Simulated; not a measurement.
# C2H3 (doublet): one geometry, many settings at distance C1–H3 = 2.048 Å

Aim: run C2H3 (doublet) at one geometry under a spread of methods and options, and see what each costs and gives.

Computed with an electronic-structure code, Gaussian basis. Level: the settings change from run to run.

23 further runs of the same task are left out: 1 for a mislabelled method, 18 that didn't finish, 4 set aside as unsound or not needed.

## (1) The geometry

The geometry derives from a PBE0/def2-TZVP stationary point (not a proven minimum). One bond is set to the value named and the two fragments are kept rigid.

5 atoms, charge 0, spin multiplicity 2.

Atoms are counted from 1 here; the program's logs count them from 0.

Bond lengths: C1–C2 1.428 Å, C1–H4 1.099 Å, C1–H5 1.099 Å. Angles: C2–C1–H4 118.1°, C2–C1–H5 118.1°, H4–C1–H5 112.4°.

## (2) NEVPT2(1,2)/cc-pVDZ

File in.yaml:

```yaml
crystal:
  periodic: [false, false, false]
  atoms:
    - {symbol: C, position_ang: [-0.046304, 0.000000, 0.594129]}
    - {symbol: C, position_ang: [-0.059974, 0.000000, -0.833542]}
    - {symbol: H, position_ang: [2.001474, -0.000007, 0.624278]}
    - {symbol: H, position_ang: [-0.367525, 0.912927, 1.114295]}
    - {symbol: H, position_ang: [-0.367531, -0.912924, 1.114295]}
basis:
  gaussian: {orbitals: cc-pVDZ, fitting: {mean_field: def2-universal-jkfit}, point_charges: [{charge: -1.00, position_ang: [6.917, -0.460, 0.707]}]}
magnetization: {spin_polarized: false, initial_magnetization: 1}
correlation: {method: sc_nevpt2, electrons: outside_noble_gas, active_space: {window: {electrons: 1, orbitals: 2}}}
```

Started as:

```sh
$ dft run in.yaml --threads 1 --pin off --events-out ev --progress --plain --max-ram 2393MiB
```

Standard output:

```text
Functional definition: HF
  name "HF"
  cite "Fock, Z. Phys. 61, 126 (1930) doi:10.1007/BF01340294"
  parent pbe
  exchange = exact_x
  correlation = 0
204 factors; integrals over basis functions are off by at most 5.6e-1 eV
mean field evaluation 1: about -2098.0766 eV, gradient 2.0e1 eV
mean field evaluation 2: about -2097.3707 eV, gradient 2.5e1 eV
mean field evaluation 4: about -2101.2913 eV, gradient 2.7e0 eV
mean field evaluation 8: about -2101.5047 eV, gradient 2.3e-3 eV
mean field evaluation 16: about -2097.5334 eV, gradient 4.3e0 eV
mean field -2101.50469488 eV, -77.2288730857 hartree, gradient 1.2e-6 eV, S^2 0.750000; 3 other end points of the search recorded, 0 dependent functions left out
reference -2101.50469488 eV, -77.2288730857 hartree; 8, 7 occupied and 35, 36 virtual orbitals, 204 factors
state -2101.50469488 eV, -77.2288730857 hartree
state -2101.50469488 eV, -77.2288730857 hartree; corrected -2108.11245343 eV, -77.4717037338 hartree
WARN: 1 active orbitals are nearly empty or full. The corrections depend on them more than the energy does, and are more stable in an active space without them
Total energy: -2108.11245343 eV, -77.4717037338 hartree
```

It took 0.21 s on 1 thread of AMD EPYC 9R45, shared host.

From the report: 2 determinants; active occupations 1.00, 0.00. 

## (3) NEVPT4(SD)(11,6)/STO-3G

File in.yaml:

```yaml
crystal:
  periodic: [false, false, false]
  atoms:
    - {symbol: C, position_ang: [-0.046304, 0.000000, 0.594129]}
    - {symbol: C, position_ang: [-0.059974, 0.000000, -0.833542]}
    - {symbol: H, position_ang: [2.001474, -0.000007, 0.624278]}
    - {symbol: H, position_ang: [-0.367525, 0.912927, 1.114295]}
    - {symbol: H, position_ang: [-0.367531, -0.912924, 1.114295]}
basis:
  gaussian: {orbitals: STO-3G}
magnetization: {spin_polarized: false, initial_magnetization: 1}
correlation: {method: fic_nevpt4_sd, electrons: all, active_space: {window: {electrons: 11, orbitals: 6}}}
```

The command is unchanged.

Standard output, shortened:

```text
Functional definition: HF
  name "HF"
  cite "Fock, Z. Phys. 61, 126 (1930) doi:10.1007/BF01340294"
  parent pbe
[...]
176 factors; integrals over basis functions are off by at most 3.1e-5 eV
[...]
mean field -2073.99408790 eV, -76.2178769268 hartree, gradient 2.7e-6 eV, S^2 0.750000; 5 other end points of the search recorded, 0 dependent functions left out
reference -2073.99408790 eV, -76.2178769268 hartree; 8, 7 occupied and 5, 6 virtual orbitals, 176 factors
state -2073.99408790 eV, -76.2178769268 hartree
state -2073.99408790 eV, -76.2178769268 hartree; corrected -2077.86039702 eV, -76.3599611660 hartree
state -2071.97288690 eV, -76.1435991598 hartree
state -2071.97288690 eV, -76.1435991598 hartree; corrected -2076.21846356 eV, -76.2996212244 hartree
state -2073.99408790 eV, -76.2178769268 hartree; corrected -2077.86039702 eV, -76.3599611660 hartree
Total energy: -2077.86039702 eV, -76.3599611660 hartree
```

Run time: 0.66 s. Hardware: 1 thread of AMD EPYC 9R45, shared host.

From the report: 5 determinants; active occupations 2.00, 2.00, 2.00, 2.00, 2.00, 1.00.

## (4) CCSD(T) on ROHF/STO-3G

in.yaml: that of step 3 with these lines changed.

```diff
@@ -11,2 +11,2 @@
 magnetization: {spin_polarized: false, initial_magnetization: 1}
-correlation: {method: fic_nevpt4_sd, electrons: all, active_space: {window: {electrons: 11, orbitals: 6}}}
+correlation: {method: ccsd_t, electrons: outside_noble_gas}
```

The command is unchanged.

Standard output, shortened:

```text
Functional definition: HF
  name "HF"
  cite "Fock, Z. Phys. 61, 126 (1930) doi:10.1007/BF01340294"
  parent pbe
[...]
176 factors; integrals over basis functions are off by at most 3.1e-5 eV
[...]
mean field -2073.99408790 eV, -76.2178769268 hartree, gradient 2.7e-6 eV, S^2 0.750000; 5 other end points of the search recorded, 0 dependent functions left out
[...]
determinant -2073.99408790 eV, -76.2178769268 hartree, with singles and doubles -2078.28098608 eV, -76.3754175288 hartree
determinant -2071.97288690 eV, -76.1435991598 hartree, with singles and doubles -2076.94031427 eV, -76.3261487488 hartree
determinant -2066.16994209 eV, -75.9303448715 hartree, with singles and doubles -2070.44732577 eV, -76.0875358223 hartree
unrestricted determinant -2074.80053378 eV, -76.2475132659 hartree, S^2 1.5071
2 core orbitals not correlated: weight in the atoms' cores, before any rotation towards them, 1.000 or more for the frozen orbitals, at most 0.000 for the correlated occupied ones
reference -2073.99408790 eV, -76.2178769268 hartree; 6, 5 occupied and 5, 6 virtual orbitals, 176 factors
second order -3.26765185 eV of doubles, -0.00962468 eV of singles
cycle   1  -4.28804453 eV  change   -1.1e-3 eV  update   3.7e-3
[...]
cycle   9  -4.29622897 eV  change    8.2e-6 eV  update   6.7e-6
perturbative correction -0.05858885 eV, -0.0021531005 hartree
Total energy: -2078.34890572 eV, -76.3779135298 hartree
```

Wall time 0.33 s (1 thread of AMD EPYC 9R45, shared host).

From the report: correlation -4.3548 eV; T1 0.025; largest double amplitude 0.23.

## (5) CCSD(T) on ROHF/def2-mTZVP

in.yaml: that of step 4 with these lines changed.

```diff
@@ -9,4 +9,4 @@
 basis:
-  gaussian: {orbitals: STO-3G}
+  gaussian: {orbitals: def2-mTZVP}
 magnetization: {spin_polarized: false, initial_magnetization: 1}
-correlation: {method: ccsd_t, electrons: outside_noble_gas}
+correlation: {method: ccsd_t, electrons: all}
```

Same command.

Standard output, shortened:

```text
Functional definition: HF
  name "HF"
  cite "Fock, Z. Phys. 61, 126 (1930) doi:10.1007/BF01340294"
  parent pbe
[...]
461 factors; integrals over basis functions are off by at most 9.9e-4 eV
[...]
mean field -2101.87617910 eV, -77.2425248792 hartree, gradient 3.3e-6 eV, S^2 0.750000; 2 other end points of the search recorded, 0 dependent functions left out
[...]
determinant -2101.87617910 eV, -77.2425248792 hartree, with singles and doubles -2110.28046068 eV, -77.5513765304 hartree
determinant -2100.76659304 eV, -77.2017483435 hartree, with singles and doubles -2109.38686105 eV, -77.5185373497 hartree
unrestricted determinant -2102.36295488 eV, -77.2604135591 hartree, S^2 1.3001
reference -2101.87617910 eV, -77.2425248792 hartree; 8, 7 occupied and 39, 40 virtual orbitals, 461 factors
second order -7.50030634 eV of doubles, -0.03533027 eV of singles
cycle   1  -8.40626122 eV  change   -2.0e-3 eV  update   4.1e-3
[...]
cycle   9  -8.41235391 eV  change    4.1e-6 eV  update   8.3e-6
perturbative correction -0.35980052 eV, -0.0132224254 hartree
Total energy: -2110.64833354 eV, -77.5648956088 hartree
```

It took 2.4 s on 1 thread of AMD EPYC 9R45, shared host.

From the report: correlation -8.7722 eV; T1 0.026; largest double amplitude 0.12.

## (6) MP2 on UHF/def2-SVP

in.yaml: that of step 5 with these lines changed.

```diff
@@ -9,4 +9,5 @@
 basis:
-  gaussian: {orbitals: def2-mTZVP}
-magnetization: {spin_polarized: false, initial_magnetization: 1}
-correlation: {method: ccsd_t, electrons: all}
+  gaussian: {orbitals: def2-SVP}
+magnetization: {spin_polarized: true, initial_magnetization: 1}
+correlation: {method: mp2, electrons: outside_noble_gas}
+output: {forces: true}
```

Launched as before.

Standard output, shortened:

```text
Functional definition: HF
  name "HF"
  cite "Fock, Z. Phys. 61, 126 (1930) doi:10.1007/BF01340294"
  parent pbe
[...]
451 factors; integrals over basis functions are off by at most 1.1e-3 eV
[...]
mean field -2100.16496397 eV, -77.1796388831 hartree, gradient 6.5e-6 eV, S^2 1.341958; 11 other end points of the search recorded, 0 dependent functions left out
2 core orbitals not correlated: weight in the atoms' cores, before any rotation towards them, 1.000 or more for the frozen orbitals, at most 0.000 for the correlated occupied ones
reference -2100.16496397 eV, -77.1796388831 hartree; 6, 5 occupied and 35, 36 virtual orbitals, 451 factors
second order -5.62532401 eV of doubles, -0.00000000 eV of singles
[...]
WARN: the results are in doubt because the forces break the atoms' symmetry
Total energy: -2105.79028799 eV, -77.3863657275 hartree
Atom 0 at    -0.046304     0.000000     0.594129 Å, force    -0.901807    -0.001910    -5.703920 eV/Å
Atom 1 at    -0.059974     0.000000    -0.833542 Å, force    -0.161405    -0.006093     5.580893 eV/Å
Atom 2 at     2.001474    -0.000007     0.624278 Å, force    -0.098373    -0.006369     0.399955 eV/Å
Atom 3 at    -0.367525     0.912927     1.114295 Å, force     0.571166     0.243021    -0.129710 eV/Å
Atom 4 at    -0.367531    -0.912924     1.114295 Å, force     0.590419    -0.228649    -0.147219 eV/Å
Dipole moment:    -0.238247    -0.003885     0.430910 e Å
In doubt: the forces break the atoms' symmetry
```

Wall time 0.51 s (1 thread of AMD EPYC 9R45, shared host).

From the report: ⟨S²⟩ of the determinant 1.342 (pure doublet: 0.75). The determinant is far from a pure spin state, so its energy mixes those of several spin states (harmless only where they are near-degenerate, as at dissociation). The program marks this result as in doubt; its last lines say why.

## (7) The runs in one table

 † marks a result that the program doubts.

| level | correlated | functions | energy (eV) | time |
| --- | --- | --- | --- | --- |
| NEVPT2(1,2)/cc-pVDZ (beside a point charge) † | outside noble gas | 43 | -2108.1125 | 0.21 s |
| NEVPT4(SD)(11,6)/STO-3G | all | 13 | -2077.8604 | 0.66 s |
| CCSD(T) on ROHF/STO-3G | outside noble gas | 13 | -2078.3489 | 0.33 s |
| CCSD(T) on ROHF/def2-mTZVP | all | 47 | -2110.6483 | 2.4 s |
| MP2 on UHF/def2-SVP † | outside noble gas | 43 | -2105.7903 | 0.51 s |

## (8) What came out

| quantity | value |
| --- | --- |
| runs | 5 |
| quickest | NEVPT2(1,2)/cc-pVDZ (beside a point charge) †, 0.21 s |
| slowest | CCSD(T) on ROHF/def2-mTZVP, 2.4 s |

Total energies in different bases, with other cores or another treatment of relativity can't be set against each other. CCSD(T) on ROHF/def2-mTZVP took 11 times as long as NEVPT2(1,2)/cc-pVDZ (beside a point charge) †; the jobs differ in more than the method.
